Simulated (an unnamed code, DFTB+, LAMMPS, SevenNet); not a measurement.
# Ladder of methods for the elastic constant C12 of α-quartz (SiO2)

Reference value: 6.99 GPa (measured, 298 K, not corrected to a static lattice, C14's sign depends on the axes; as tabulated in Xie et al. (2023), arXiv:2212.00284).

**Question.** What do ionic model catlow1992, ionic model pedone2006, Vashishta SiO.1997.vashishta, DFTB Si–O set cp2k-nonscc-sid, SevenNet-l3i5, LDA, PBE, PBEsol, r²SCAN, HSE06 give, and how far is each from the reference?

**Answer.** 
```csv
level (code),value (GPa),cell (Å³/atom),difference (%)
"ionic model catlow1992 (shell model, LAMMPS)",18.4,12.02,+163
"ionic model pedone2006 (rigid ions, LAMMPS)",8.78,12.68,+26
Vashishta SiO.1997.vashishta (LAMMPS),19.6,12.58,+180
DFTB Si–O set cp2k-nonscc-sid (DFTB+),1.01,12.29,-86
SevenNet-l3i5,-1.77,13.42,-125
LDA (unnamed code),11.2,12.22,+60
PBE (unnamed code),-1.01,13.38,-114
PBEsol (unnamed code),4.14,12.84,-41
r²SCAN (unnamed code),8.52,12.62,+22
HSE06 (unnamed code),-3.07,13.07,-144
```

The reference is not for a static lattice or low temperature, so close values are not ranked against it. Off by more than 25 %, or 35 % on the side where a correction would as a rule narrow the miss (bounds picked here): Vashishta SiO.1997.vashishta (+180 %), ionic model catlow1992 (+163 %), HSE06 (-144 %), SevenNet-l3i5 (-125 %), PBE (-114 %), DFTB Si–O set cp2k-nonscc-sid (-86 %), LDA (+60 %), PBEsol (-41 %).

The measured value isn't corrected to a static lattice, so vibrations enter the comparison.  DFTB Si–O set cp2k-nonscc-sid: this tight-binding set is not self-consistent in the charges. Each level is taken at its own relaxed cell. Cutoffs differ between the levels. The unnamed code's density-functional and Hartree–Fock values are scalar-relativistic unless marked +SOC, with PAW data made under PBE.

Empirical potentials (Vashishta SiO.1997.vashishta, ionic model catlow1992, ionic model pedone2006) are fitted to chosen data: where that held the value shown, agreement is built in, and what lay outside the fit can be far off. Machine-learned potentials (SevenNet-l3i5) are trained on DFT data: a solid inside that data is no test of them.

Differences are worked out from the printed values.

The unnamed code is a first-principles code.
